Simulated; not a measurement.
# AlBClH₂ radical: one structure at several levels

Aim: energy, forces and dipole at a structure displaced at random from a GFN2-xTB minimum, from CCSD(T) and from density functionals.

Method: single points in def2-TZVPP; program: unnamed code, Gaussian basis.

Cores are frozen in the correlated methods. Orbitals are unrestricted. B3LYP uses VWN-RPA correlation.

### 1 The starting structure

5 atoms, charge 0, spin multiplicity 2.

Atoms are counted from 1 here; the program's logs count them from 0.

Bond lengths: B1–Al2 2.066 Å, B1–H4 1.177 Å, Al2–Cl3 2.205 Å, Al2–H5 1.503 Å. Angles: Al2–B1–H4 170.5°, B1–Al2–Cl3 117.0°, B1–Al2–H5 135.0°, Cl3–Al2–H5 107.4°.

As a file:

```xyz
5

B    -1.1886   -0.7593    0.0552
Al    0.6663    0.1502    0.0963
Cl    0.9023    1.9954   -1.0878
H    -2.2639   -1.1947   -0.1433
H     1.9180   -0.0261    0.9099
```

### 2 CCSD(T)/def2-TZVPP

File run/in.yaml:

```yaml
crystal:
  periodic: [false, false, false]
  atoms:
    - {symbol: B, position_ang: [-1.188600, -0.759300, 0.055200]}
    - {symbol: Al, position_ang: [0.666300, 0.150200, 0.096300]}
    - {symbol: Cl, position_ang: [0.902300, 1.995400, -1.087800]}
    - {symbol: H, position_ang: [-2.263900, -1.194700, -0.143300]}
    - {symbol: H, position_ang: [1.918000, -0.026100, 0.909900]}
basis:
  gaussian: {orbitals: def2-TZVPP}
magnetization: {spin_polarized: true, initial_magnetization: 1}
correlation: {method: ccsd_t}
scf: {omitted_lower_state_checks: [cluster_reference]}
output: {forces: true}
```

The command line of these runs was not kept.

The program printed, shortened:

```text
Functional definition: HF
  name "HF"
  cite "Fock, Z. Phys. 61, 126 (1930) doi:10.1007/BF01340294"
  parent pbe
[...]
843 factors; integrals over basis functions are off by at most 9.4e-4 eV
[...]
mean field -19790.21139077 eV, -727.2768543236 hartree, gradient 2.5e-6 eV, S^2 0.760896; 4 other end points of the search recorded, 0 dependent functions left out
11 core orbitals not correlated: weight in the atoms' cores, before any rotation towards them, 1.000 or more for the frozen orbitals, at most 0.000 for the correlated occupied ones
reference -19790.21139077 eV, -727.2768543236 hartree; 8, 7 occupied and 124, 125 virtual orbitals, 843 factors
second order -8.99811023 eV of doubles, -0.00000000 eV of singles
cycle   1  -9.84106030 eV  change   -8.4e-1 eV  update   7.1e-2
[...]
cycle  23  -10.18966495 eV  change    3.6e-8 eV  update   1.7e-7
perturbative correction -0.37893287 eV, -0.0139255262 hartree
[...]
Total energy: -19800.77998860 eV, -727.6652431301 hartree
Atom 0 at    -1.188600    -0.759300     0.055200 Å, force     0.435794     0.405699    -0.180407 eV/Å
Atom 1 at     0.666300     0.150200     0.096300 Å, force    -0.748698     1.288551    -1.017101 eV/Å
Atom 2 at     0.902300     1.995400    -1.087800 Å, force    -0.344139    -0.966294     0.444159 eV/Å
Atom 3 at    -2.263900    -1.194700    -0.143300 Å, force    -0.101546    -0.206421     0.084010 eV/Å
Atom 4 at     1.918000    -0.026100     0.909900 Å, force     0.758588    -0.521535     0.669338 eV/Å
Dipole moment:    -0.232236    -0.512715     0.196626 e Å
Checks for a lower state left out: cluster_reference
```

Run time: 81 s. Hardware: 4 threads, shared host; peak memory 3.1 GiB.

### 3 PBE0-D4/def2-TZVPP

run/in.yaml, as its differences from that of step 2:

```diff
@@ -11,4 +11,3 @@
 magnetization: {spin_polarized: true, initial_magnetization: 1}
-correlation: {method: ccsd_t}
-scf: {omitted_lower_state_checks: [cluster_reference]}
-output: {forces: true}
+hamiltonian: {xc: pbe0, dispersion: d4}
+output: {forces: true, orbitals: {seedname: orbitals}}
```

The log in run was not kept; the run's report gives a total energy of -19819.696442 eV.

It took 2.9 s on 4 threads, shared host; peak memory 0.35 GiB.

### 4 wB97M-V/def2-TZVPP

run/in.yaml, as its differences from that of step 3:

```diff
@@ -11,3 +11,3 @@
 magnetization: {spin_polarized: true, initial_magnetization: 1}
-hamiltonian: {xc: pbe0, dispersion: d4}
-output: {forces: true, orbitals: {seedname: orbitals}}
+hamiltonian: {xc: {name: wB97M-V}}
+output: {forces: true}
```

The log in run was not kept; the run's report gives a total energy of -19826.352989 eV.

Run time: 11 s. Hardware: 4 threads, shared host; peak memory 0.58 GiB.

### 5 r2SCAN-D4/def2-TZVPP

run/in.yaml, as its differences from that of step 4:

```diff
@@ -11,3 +11,3 @@
 magnetization: {spin_polarized: true, initial_magnetization: 1}
-hamiltonian: {xc: {name: wB97M-V}}
+hamiltonian: {xc: r2scan, dispersion: d4}
 output: {forces: true}
```

The log in run was not kept; the run's report gives a total energy of -19825.897610 eV.

Wall time 4.2 s (4 threads, shared host); peak memory 0.29 GiB.

### 6 PBE-D4/def2-TZVPP

run/in.yaml, as its differences from that of step 5:

```diff
@@ -11,3 +11,3 @@
 magnetization: {spin_polarized: true, initial_magnetization: 1}
-hamiltonian: {xc: r2scan, dispersion: d4}
+hamiltonian: {xc: pbe, dispersion: d4}
 output: {forces: true}
```

The log in run was not kept; the run's report gives a total energy of -19817.801806 eV.

It took 1.9 s on 4 threads, shared host; peak memory 0.25 GiB.

### 7 B97M-V/def2-TZVPP

run/in.yaml, as its differences from that of step 6:

```diff
@@ -11,3 +11,3 @@
 magnetization: {spin_polarized: true, initial_magnetization: 1}
-hamiltonian: {xc: pbe, dispersion: d4}
+hamiltonian: {xc: {name: B97M-V}}
 output: {forces: true}
```

The program printed, shortened:

```text
Functional definition: B97M-V
  name "B97M-V"
  cite "Mardirossian & Head-Gordon, J. Chem. Phys. 142, 074111 (2015) doi:10.1063/1.4907719"
  cite "Becke, J. Chem. Phys. 107, 8554 (1997) doi:10.1063/1.475007"
  cite "Vydrov & Van Voorhis, J. Chem. Phys. 133, 244103 (2010) doi:10.1063/1.3521275"
  # Of w^i u^j: cxij and so on, Table III.
[...]
  gx(w, u) = cx00 + cx01*u + cx02*u^2 + (cx10 + cx11*u)*w
  gss(w, u) = css00 + css02*u^2 + css10*w + (css32*w^3 + css42*w^4)*u^2
  gos(w, u) = cos00 + cos01*u + cos03*u^3 + cos10*w + cos32*w^3*u^2
[...]
      + integral(e_c_pw_mod_opposite_spin*gos(b97_w_opposite, b97_u_opposite)) + vv10(b, c)
850 factors; their error is unknown
[...]
mean field -19823.43883789 eV, -728.4979404829 hartree, gradient 4.3e-6 eV, S^2 0.754302; 3 other end points of the search recorded, 0 dependent functions left out
[...]
reference -19823.43890052 eV, -728.4979427846 hartree; 19, 18 occupied and 124, 125 virtual orbitals, 850 factors
Total energy: -19823.43890052 eV, -728.4979427846 hartree
Atom 0 at    -1.188600    -0.759300     0.055200 Å, force     0.476057     0.462971    -0.201501 eV/Å
Atom 1 at     0.666300     0.150200     0.096300 Å, force    -0.772384     1.243801    -1.013660 eV/Å
Atom 2 at     0.902300     1.995400    -1.087800 Å, force    -0.379210    -1.044035     0.493143 eV/Å
Atom 3 at    -2.263900    -1.194700    -0.143300 Å, force    -0.017326    -0.168145     0.094831 eV/Å
Atom 4 at     1.918000    -0.026100     0.909900 Å, force     0.692863    -0.494593     0.627187 eV/Å
Dipole moment:    -0.265749    -0.501297     0.179985 e Å
```

Wall time 9 s (4 threads, shared host); peak memory 0.37 GiB.

### 8 B3LYP-D4/def2-TZVPP

run/in.yaml, as its differences from that of step 7:

```diff
@@ -11,3 +11,3 @@
 magnetization: {spin_polarized: true, initial_magnetization: 1}
-hamiltonian: {xc: {name: B97M-V}}
+hamiltonian: {xc: {name: B3LYP}, dispersion: d4}
 output: {forces: true}
```

The program printed, shortened:

```text
Functional definition: B3LYP
  name "B3LYP"
  cite "Stephens, Devlin, Chabalowski & Frisch, J. Phys. Chem. 98, 11623 (1994) doi:10.1021/j100096a001"
  cite "Becke, Phys. Rev. A 38, 3098 (1988) doi:10.1103/PhysRevA.38.3098"
  cite "Lee, Yang & Parr, Phys. Rev. B 37, 785 (1988) doi:10.1103/PhysRevB.37.785"
  cite "Vosko, Wilk & Nusair, Can. J. Phys. 58, 1200 (1980) doi:10.1139/p80-159"
[...]
893 factors; their error is unknown
[...]
mean field -19829.17832204 eV, -728.7088626352 hartree, gradient 1.3e-6 eV, S^2 0.753251; 2 other end points of the search recorded, 0 dependent functions left out
[...]
reference -19829.17857676 eV, -728.7088719961 hartree; 19, 18 occupied and 124, 125 virtual orbitals, 893 factors
Total energy: -19829.32720798 eV, -728.7143340926 hartree
Atom 0 at    -1.188600    -0.759300     0.055200 Å, force     0.438799     0.443653    -0.196783 eV/Å
Atom 1 at     0.666300     0.150200     0.096300 Å, force    -0.776346     1.102054    -0.922378 eV/Å
Atom 2 at     0.902300     1.995400    -1.087800 Å, force    -0.350812    -0.877136     0.388982 eV/Å
Atom 3 at    -2.263900    -1.194700    -0.143300 Å, force    -0.019271    -0.172540     0.093993 eV/Å
Atom 4 at     1.918000    -0.026100     0.909900 Å, force     0.707630    -0.496032     0.636186 eV/Å
Dipole moment:    -0.244401    -0.512778     0.197952 e Å
```

Wall time 3.5 s (4 threads, shared host); peak memory 0.32 GiB.

### 9 Side by side

```
   method  RMS force component (eV/Å)  RMS error against CCSD(T) (eV/Å)  angle to CCSD(T) forces (°)  dipole (D)
  CCSD(T)                       0.645                         reference                    reference        2.86
  PBE0-D4                       0.666                             0.046                          3.6        2.92
  wB97M-V                       0.613                             0.061                          4.8        2.94
r2SCAN-D4                       0.649                             0.030                          2.7        2.83
   PBE-D4                       0.639                             0.117                         10.4        2.72
   B97M-V                       0.647                             0.047                          4.2        2.86
 B3LYP-D4                       0.596                             0.068                          4.4        2.89
```

Energy less the free neutral atoms in their ground states at the same level (atoms from separate runs):

Differences are taken before rounding.

```
      method                    rung  energy less atoms (kJ/mol)  from CCSD(T) (kJ/mol)
      PBE-D4                     GGA                     -1300.7                  -48.9
   r2SCAN-D4                meta-GGA                     -1323.7                  -71.9
      B97M-V                meta-GGA                     -1329.1                  -77.3
     PBE0-D4                  hybrid                     -1296.1                  -44.3
    B3LYP-D4                  hybrid                     -1290.4                  -38.6
     wB97M-V  range-separated hybrid                     -1298.6                  -46.8
Hartree-Fock            wavefunction                     -1033.5                 +218.2
         MP2            wavefunction                     -1278.0                  -26.3
        CCSD            wavefunction                     -1236.8                  +15.0
     CCSD(T)            wavefunction                     -1251.8                      0
```

What each level took, beside its miss in the forces (shared host):

```
   method   time  RMS force error (eV/Å)
  CCSD(T)   81 s                       0
  PBE0-D4  2.9 s                   0.046
  wB97M-V   11 s                   0.061
r2SCAN-D4  4.2 s                   0.030
   PBE-D4  1.9 s                   0.117
   B97M-V    9 s                   0.047
 B3LYP-D4  3.5 s                   0.068
```

### 10 Outcome

| quantity | value |
| --- | --- |
| energy less free atoms, CCSD(T)/def2-TZVPP | -1251.8 kJ/mol |
| RMS force component | 0.596 to 0.666 eV/Å over the methods |
| RMS force error | PBE0-D4 0.046, wB97M-V 0.061, r2SCAN-D4 0.030, PBE-D4 0.117, B97M-V 0.047, B3LYP-D4 0.068 eV/Å |
| HOMO and LUMO, PBE0-D4 | -6.25 and -3.32 eV |
| T1 diagnostic | 0.012 |

What this shows: Against CCSD(T) the functionals' energies less atoms differ by -77.3 to -38.6 kJ/mol, PBE-D4 by -48.9 kJ/mol. The reference is not at the basis limit: in triple zeta CCSD(T) underbinds, which counts against methods that bind more; the gaps are no ranking. For forces r2SCAN-D4 does best and PBE-D4 worst. Frozen-core CCSD(T) forces in triple zeta carry basis errors of their own, and this is one geometry, so small gaps rank nothing.
